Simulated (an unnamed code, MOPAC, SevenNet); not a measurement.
Zinc-blende InSb, equilibrium lattice constant a

Reference value: 6.468 Å (measured, static lattice: zero-point anharmonic expansion removed; as tabulated in Mejia-Rodriguez and Trickey (2018), arXiv:1807.09216).

### Question
Put these levels in order of the equilibrium lattice constant a that they give for zinc-blende InSb, smallest first: Hartree–Fock (unnamed code), PBE0 (unnamed code), PM6 semi-empirical Hartree-Fock (MOPAC), SevenNet-l3i5.

### Answer
PM6 semi-empirical Hartree-Fock (MOPAC) (6.452 Å), PBE0 (6.538 Å), Hartree–Fock (6.625 Å), SevenNet-l3i5 (6.644 Å)

Errors against the reference: PM6 semi-empirical Hartree-Fock (MOPAC) -0.25 %, SevenNet-l3i5 +2.72 %, PBE0 +1.08 %, Hartree–Fock +2.43 %.

PM6 semi-empirical Hartree-Fock (MOPAC): the method was fitted mainly to molecules. PM6 semi-empirical Hartree-Fock (MOPAC): the run uses a supercell at the zone centre in place of a k mesh. The unnamed code's density-functional and Hartree–Fock values are scalar-relativistic unless marked +SOC, with PAW data made under PBE.

Machine-learned potentials (SevenNet-l3i5) are trained on DFT data: a solid inside that data is no test of them.

Differences are worked out from the printed values.
